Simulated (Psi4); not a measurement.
# PF3 (phosphorus trifluoride): M06-2X/6-311+G(d,p), part 2 of 2

Psi4 1.11.

### 3 The distorted shape: energy and forces at M06-2X/6-311+G(d,p)

f3p.xyz reads:

```xyz
4
F3P
F      0.423128    -1.028519     1.435680
P     -0.708772    -0.050719     0.953480
F     -1.473172    -1.061819     0.024280
F      0.525000     1.045200    -0.730000
```

run.py reads:

```python
import psi4

psi4.set_memory('1600 MB')
psi4.set_num_threads(1)
psi4.core.set_output_file('psi4.out', False)

with open('f3p.xyz') as f:
    atoms = ''.join(f.readlines()[2:])
m = psi4.geometry('0 1\n' + atoms + 'symmetry c1')

options = {'basis': '6-311+G**', 'reference': 'rks', 'puream': True, 'e_convergence': 1e-09, 'd_convergence': 1e-08, 'scf_type': 'pk', 'dft_radial_points': 99, 'dft_spherical_points': 590}
psi4.set_options(options)

E, wfn = psi4.gradient("m06-2x", molecule=m, return_wfn=True)
psi4.oeprop(wfn, "MULLIKEN_CHARGES", "DIPOLE", "MAYER_INDICES", title="M06-2X")
print('gradient / Eh bohr^-1')
print(E.np.round(6))
print(f'energy = {wfn.energy():.10f} Eh')
```

Run with:

```bash
python run.py
```

psi4.out:

```text
gradient() will perform analytic gradient computation.

   => Loading Basis Set <=

    Name: 6-311+G**
    Role: ORBITAL
    Keyword: BASIS

         ---------------------------------------------------------
                                   SCF
                              RKS Reference
                        1 Threads,   1525 MiB Core
         ---------------------------------------------------------

  ==> Geometry <==

    Molecular point group: c1
    Full point group: C1

    Geometry (in Angstrom), charge = 0, multiplicity = 1:

       Center              X                  Y                   Z               Mass
    ------------   -----------------  -----------------  -----------------  -----------------
         F            0.786077938936    -0.784945488142     0.942313575118    18.998403162730
         P           -0.345822061064     0.192854511858     0.460113575118    30.973761998420
         F           -1.110222061064    -0.818245488142    -0.469086424882    18.998403162730
         F            0.887949938936     1.288773511858    -1.223366424882    18.998403162730

  Running in c1 symmetry.

  Rotational constants: A =      0.24883  B =      0.14798  C =      0.11065 [cm^-1]
  Rotational constants: A =   7459.61811  B =   4436.18532  C =   3317.05921 [MHz]
  Nuclear repulsion =  167.921158378074722

  Charge       = 0
  Multiplicity = 1
  Electrons    = 42
  Nalpha       = 21
  Nbeta        = 21

  ==> Algorithm <==

  SCF Algorithm Type is PK.
  DIIS enabled.
  MOM disabled.
  Fractional occupation disabled.
  Guess Type is SAD.
  Energy threshold   = 1.00e-09
  Density threshold  = 1.00e-08
  Integral threshold = 1.00e-12

  ==> Primary Basis <==

  Basis Set: 6-311+G**
    Blend: 6-311+G**
    Number of shells: 44
    Number of basis functions: 96
    Number of Cartesian functions: 100
    Spherical Harmonics?: true
    Max angular momentum: 2

  ==> DFT Potential <==

   => LibXC <=

    Version 7.1.2

   => Composite Functional: M06-2X <=

    Deriv               =              1
    GGA                 =           TRUE
    Meta                =           TRUE

    Exchange Hybrid     =           TRUE
    MP2 Hybrid          =          FALSE

   => Exchange Functionals <=

    1.0000   XC_HYB_MGGA_X_M06_2X

   => Exact (HF) Exchange <=

    0.5400               HF

   => Correlation Functionals <=

    1.0000   XC_MGGA_C_M06_2X

   => LibXC Density Thresholds  <==

    XC_MGGA_C_M06_2X:  1.00E-12
    XC_HYB_MGGA_X_M06_2X:  1.00E-15

   => Molecular Quadrature <=

    Radial Scheme          =       TREUTLER
    Pruning Scheme         =           NONE
    Nuclear Scheme         =       TREUTLER

    Blocking Scheme        =         OCTREE
    BS radius alpha        =              1
    Pruning alpha          =              1
    Radial Points          =             99
    Spherical Points       =            590
    Total Points           =         228919
    Total Blocks           =           1702
    Max Points             =            256
    Max Functions          =             91
    Weights Tolerance      =       1.00E-15

  ==> Integral Setup <==

  Using in-core PK algorithm.
   Calculation information:
      Number of atoms:                   4
      Number of AO shells:              44
      Number of primitives:             82
      Number of atomic orbitals:       100
      Number of basis functions:        96

      Integral cutoff                 1.00e-12
      Number of threads:                 1

  Performing in-core PK
  Using 21682992 doubles for integral storage.
  We computed 387877 shell quartets total.
  Whereas there are 490545 unique shell quartets.

  ==> DiskJK: Disk-Based J/K Matrices <==

    J tasked:                  Yes
    K tasked:                  Yes
    wK tasked:                  No
    Memory [MiB]:              648
    Schwarz Cutoff:          1E-12

  Cached 33.4% of DFT collocation blocks in 0.350 [GiB].

  Minimum eigenvalue in the overlap matrix is 3.5346600612E-03.
  Reciprocal condition number of the overlap matrix is 6.1802676210E-04.
    Using symmetric orthogonalization.

  ==> Pre-Iterations <==

  SCF Guess: Superposition of Atomic Densities via on-the-fly atomic UHF (no occupation information).

   -------------------------
    Irrep   Nso     Nmo
   -------------------------
     A         96      96
   -------------------------
    Total      96      96
   -------------------------

  ==> Iterations <==

                        Total Energy        Delta E     RMS |[F,P]|

   @RKS iter SAD:  -640.07717175140635   -6.40077e+02   0.00000e+00
   @RKS iter   1:  -640.65691239656235   -5.79741e-01   7.24693e-03 DIIS/ADIIS
   @RKS iter   2:  -639.24636334308229    1.41055e+00   2.05086e-02 DIIS/ADIIS
   @RKS iter   3:  -640.81853764170796   -1.57217e+00   2.87146e-03 DIIS/ADIIS
   @RKS iter   4:  -640.83498676422380   -1.64491e-02   1.63472e-03 DIIS/ADIIS
   @RKS iter   5:  -640.84170949769361   -6.72273e-03   4.21161e-04 DIIS/ADIIS
   @RKS iter   6:  -640.84234401266508   -6.34515e-04   1.43092e-04 DIIS/ADIIS
   @RKS iter   7:  -640.84243111671947   -8.71041e-05   1.27638e-05 DIIS
   @RKS iter   8:  -640.84243291236885   -1.79565e-06   2.37908e-06 DIIS
   @RKS iter   9:  -640.84243302453524   -1.12166e-07   8.52239e-07 DIIS
   @RKS iter  10:  -640.84243304163761   -1.71024e-08   3.87183e-07 DIIS
   @RKS iter  11:  -640.84243304439474   -2.75713e-09   3.03052e-07 DIIS
   @RKS iter  12:  -640.84243304519953   -8.04789e-10   7.78856e-08 DIIS
   @RKS iter  13:  -640.84243304529969   -1.00158e-10   1.21506e-08 DIIS
   @RKS iter  14:  -640.84243304530105   -1.36424e-12   2.30139e-09 DIIS
  Energy and wave function converged.

  ==> Post-Iterations <==

   Electrons on quadrature grid:
      Ntotal   =   41.9999991052 ; deviation = -8.948e-07

    Orbital Energies [Eh]
    ---------------------

    Doubly Occupied:

       1A    -78.267625     2A    -25.344842     3A    -25.344815
       4A    -25.158964     5A     -7.077295     6A     -5.191868
       7A     -5.190578     8A     -5.188055     9A     -1.476059
      10A     -1.437342    11A     -1.191044    12A     -0.822976
      13A     -0.704530    14A     -0.674252    15A     -0.663979
      16A     -0.618991    17A     -0.600777    18A     -0.520860
      19A     -0.420502    20A     -0.420010    21A     -0.405885

    Virtual:

      22A     -0.119481    23A     -0.044628    24A     -0.003388
      25A      0.004045    26A      0.045380    27A      0.047622
      28A      0.066017    29A      0.189750    30A      0.209479
      31A      0.213389    32A      0.218726    33A      0.231466
      34A      0.245185    35A      0.282448    36A      0.285761
      37A      0.306544    38A      0.313571    39A      0.329920
      40A      0.330840    41A      0.344647    42A      0.412896
      43A      0.442496    44A      0.616840    45A      0.626528
      46A      0.636459    47A      0.679031    48A      0.855038
      49A      0.934516    50A      1.272372    51A      1.315475
      52A      1.327191    53A      1.333717    54A      1.364101
      55A      1.386634    56A      1.391683    57A      1.415923
      58A      1.419909    59A      1.582707    60A      1.589928
      61A      1.617529    62A      1.857473    63A      1.913093
      64A      1.915163    65A      3.763020    66A      3.770388
      67A      3.773722    68A      3.782166    69A      3.784481
      70A      3.797513    71A      3.836377    72A      3.886541
      73A      3.972568    74A      3.973407    75A      3.982267
      76A      3.985104    77A      4.007849    78A      4.065902
      79A      4.236436    80A      6.254370    81A      6.327037
      82A      6.328628    83A      6.349370    84A      6.364637
      85A      6.451723    86A      6.505276    87A      6.507708
      88A      6.568781    89A      7.056692    90A     13.842186
      91A     13.907097    92A     13.914426    93A     66.803727
      94A     66.803748    95A     66.929766    96A    163.256218

    Final Occupation by Irrep:
              A
    DOCC [    21 ]
    NA   [    21 ]
    NB   [    21 ]

  @RKS Final Energy:  -640.84243304530105

   => Energetics <=

    Nuclear Repulsion Energy =            167.9211583780747219
    One-Electron Energy =               -1222.7553840312868942
    Two-Electron Energy =                 439.9877675281558709
    DFT Exchange-Correlation Energy =     -25.9959749202448727
    Empirical Dispersion Energy =           0.0000000000000000
    VV10 Nonlocal Energy =                  0.0000000000000000
    Total Energy =                       -640.8424330453010498

Computation Completed

Properties will be evaluated at   0.000000,   0.000000,   0.000000 [a0]

Properties computed using the SCF density matrix

 Multipole Moments:

 ------------------------------------------------------------------------------------
     Multipole            Electronic (a.u.)      Nuclear  (a.u.)        Total (a.u.)
 ------------------------------------------------------------------------------------

 L = 1.  Multiply by 2.5417464519 to convert [e a0] to [Debye]
 Dipole X            :         -1.0007613           -0.2136875           -1.2144488
 Dipole Y            :         -0.6721589            0.1191671           -0.5529918
 Dipole Z            :          1.3606495            0.2843096            1.6449591
 Magnitude           :                                                    2.1181539

 ------------------------------------------------------------------------------------

	total time  =         35 seconds =       0.58 minutes

         ------------------------------------------------------------
                                   SCF GRAD
         ------------------------------------------------------------

  ==> Geometry <==

    Molecular point group: c1
    Full point group: C1

    Geometry (in Angstrom), charge = 0, multiplicity = 1:

       Center              X                  Y                   Z               Mass
    ------------   -----------------  -----------------  -----------------  -----------------
         F            0.786077938936    -0.784945488142     0.942313575118    18.998403162730
         P           -0.345822061064     0.192854511858     0.460113575118    30.973761998420
         F           -1.110222061064    -0.818245488142    -0.469086424882    18.998403162730
         F            0.887949938936     1.288773511858    -1.223366424882    18.998403162730

  Nuclear repulsion =  167.921158378074722

  ==> Basis Set <==

  Basis Set: 6-311+G**
    Blend: 6-311+G**
    Number of shells: 44
    Number of basis functions: 96
    Number of Cartesian functions: 100
    Spherical Harmonics?: true
    Max angular momentum: 2

  ==> DirectJKGrad: Integral-Direct SCF Gradients <==

    Gradient:                    1
    J tasked:                  Yes
    K tasked:                  Yes
    wK tasked:                  No
    Integrals threads:           1
    Schwarz Cutoff:          1E-12

  ==> DFT Potential <==

   => LibXC <=

    Version 7.1.2

   => Composite Functional: M06-2X <=

    Deriv               =              1
    GGA                 =           TRUE
    Meta                =           TRUE

    Exchange Hybrid     =           TRUE
    MP2 Hybrid          =          FALSE

   => Exchange Functionals <=

    1.0000   XC_HYB_MGGA_X_M06_2X

   => Exact (HF) Exchange <=

    0.5400               HF

   => Correlation Functionals <=

    1.0000   XC_MGGA_C_M06_2X

   => LibXC Density Thresholds  <==

    XC_MGGA_C_M06_2X:  1.00E-12
    XC_HYB_MGGA_X_M06_2X:  1.00E-15

   => Molecular Quadrature <=

    Radial Scheme          =       TREUTLER
    Pruning Scheme         =           NONE
    Nuclear Scheme         =       TREUTLER

    Blocking Scheme        =         OCTREE
    BS radius alpha        =              1
    Pruning alpha          =              1
    Radial Points          =             99
    Spherical Points       =            590
    Total Points           =         228919
    Total Blocks           =           1702
    Max Points             =            256
    Max Functions          =             91
    Weights Tolerance      =       1.00E-15

  -Total Gradient:
     Atom            X                  Y                   Z
    ------   -----------------  -----------------  -----------------
       1        0.004622793485    -0.006852194500     0.003717949314
       2       -0.041211985597    -0.025168445482     0.056023836871
       3       -0.004754700630    -0.007046198553    -0.003272657404
       4        0.041366485177     0.038894234735    -0.056495370532

	total time  =          8 seconds =       0.13 minutes

Properties will be evaluated at   0.000000,   0.000000,   0.000000 [a0]

Properties computed using the M06-2X density matrix

 Multipole Moments:

 ------------------------------------------------------------------------------------
     Multipole            Electronic (a.u.)      Nuclear  (a.u.)        Total (a.u.)
 ------------------------------------------------------------------------------------

 L = 1.  Multiply by 2.5417464519 to convert [e a0] to [Debye]
 Dipole X            :         -1.0007613           -0.2136875           -1.2144488
 Dipole Y            :         -0.6721589            0.1191671           -0.5529918
 Dipole Z            :          1.3606495            0.2843096            1.6449591
 Magnitude           :                                                    2.1181539

 ------------------------------------------------------------------------------------
  Mulliken Charges: (a.u.)
   Center  Symbol    Alpha    Beta     Spin     Total
       1     F     4.56858  4.56858  0.00000 -0.13715
       2     P     7.09691  7.09691  0.00000  0.80618
       3     F     4.56861  4.56861  0.00000 -0.13722
       4     F     4.76590  4.76590  0.00000 -0.53180

   Total alpha = 21.00000, Total beta = 21.00000, Total charge = -0.00000

  Mayer Bond Indices:

  Irrep: 1 Size: 4 x 4

                 1                   2                   3                   4

    1     0.00000000000000     0.72478140362231     0.06156274164371     0.01583479722076
    2     0.72478140362231     0.00000000000000     0.72475192346916     0.62879343597117
    3     0.06156274164371     0.72475192346916     0.00000000000000     0.01583199819772
    4     0.01583479722076     0.62879343597117     0.01583199819772     0.00000000000000

  Atomic Valences:

 #  #
 Irrep: 1
      1:    0.802178942486786
      2:    2.078326763062636
      3:    0.802146663310582
      4:    0.660460231389650
```

On the terminal:

```text
gradient / Eh bohr^-1
[[ 0.004623 -0.006852  0.003718]
 [-0.041212 -0.025168  0.056024]
 [-0.004755 -0.007046 -0.003273]
 [ 0.041366  0.038894 -0.056495]]
energy = -640.8424330453 Eh
```

Wall time 45 s (1 thread of Intel Xeon Platinum 8259CL at 2.50GHz (Skylake/Cascade Lake), shared host); peak memory 0.75 GiB.

### 4 What came out

The summary covers parts 1 to 2.

Level: M06-2X/6-311+G**.

```
                                                         quantity          value
                                        first shape: total energy  -640.95037 Eh
                                       first shape: dipole moment         1.49 D
                                         first shape: HOMO energy      -10.81 eV
                                         first shape: LUMO energy        0.03 eV
                                       first shape: HOMO–LUMO gap       10.84 eV
                                    distorted shape: total energy  -640.84243 Eh
                                   distorted shape: dipole moment         5.38 D
                                     distorted shape: HOMO energy      -11.04 eV
                                     distorted shape: LUMO energy       -3.25 eV
                                   distorted shape: HOMO–LUMO gap        7.79 eV
                        distorted shape: largest force on an atom     4.119 eV/Å
energy change with the P2–F4 bond stretched from 1.572 to 2.357 Å       2.937 eV
```

**Reading.** With the P2–F4 bond stretched from 1.572 to 2.357 Å the energy rises by 2.94 eV (68 kcal/mol). The first shape isn't relaxed at this level, so the change isn't measured from a minimum. Mulliken charges (first shape) run from -0.23 on F3 to +0.69 on P2; in a basis this large or diffuse they mean little. Experiment gives 1.03 D for the dipole moment (NIST CCCBDB), so the computed value is 0.46 D (45 %) too high. Mulliken charges (distorted shape) run from -0.53 on F4 to +0.81 on P2; in a basis this large or diffuse they mean little.
